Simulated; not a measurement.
Results of r²SCAN0 (plane waves, PAW) for zinc-blende HgSe.

Run with plane-wave cutoff 520 eV, 8×8×8 k mesh, Fermi–Dirac smearing 0.01 eV, scalar-relativistic PAW data made under PBE.

Pressure at four volumes; x = ln(V/28.984 Å³). One pressure is withheld.

```json
[
 {"V (Å³/atom)": "27.427", "x": "-0.0552", "P (GPa)": "?"},
 {"V (Å³/atom)": "28.149", "x": "-0.0292", "P (GPa)": "1.52"},
 {"V (Å³/atom)": "28.984", "x": "0.0000", "P (GPa)": "-0.20"},
 {"V (Å³/atom)": "30.314", "x": "0.0449", "P (GPa)": "-2.40"}
]
```

Q: Pass a parabola P(x) through the three rows shown, estimate the bulk modulus and its pressure derivative near zero pressure, and predict the withheld pressure.

A: Slopes between the rows: (-0.20 − (1.52))/(0.0000 − (-0.0292)) = -58.90 and (-2.40 − (-0.20))/(0.0449 − (0.0000)) = -49.00 GPa. Their difference over the span 0.0741 is c = 9.90/0.0741 = 133.6 GPa, so P(x) = 1.52 + (-58.90)(x − (-0.0292)) + 133.6 (x − (-0.0292))(x − (0.0000)). At the middle row B = −dP/dx = −[-58.90 + 133.6 × 0.0292] = 55.0 GPa, and B′ = dB/dP = 2c/B = 4.9. At x = -0.0552 the parabola gives 3.24 GPa; the run gives 3.25 GPa. The Birch–Murnaghan fit to the energies at all volumes has B0 = 55.7 GPa and B′ = 4.8.

Measured, for comparison: bulk modulus 50 GPa (temperature not stated, no zero-point or thermal correction, our sources range from 48.5 to 51.6; as tabulated in Toher et al. (2017), arXiv:1611.05714). Computed (rounded) less measured: bulk modulus +11 % (+8 % to +15 % over the range).

Spin–orbit coupling is not included; it can shift volumes and moduli of such heavy elements.
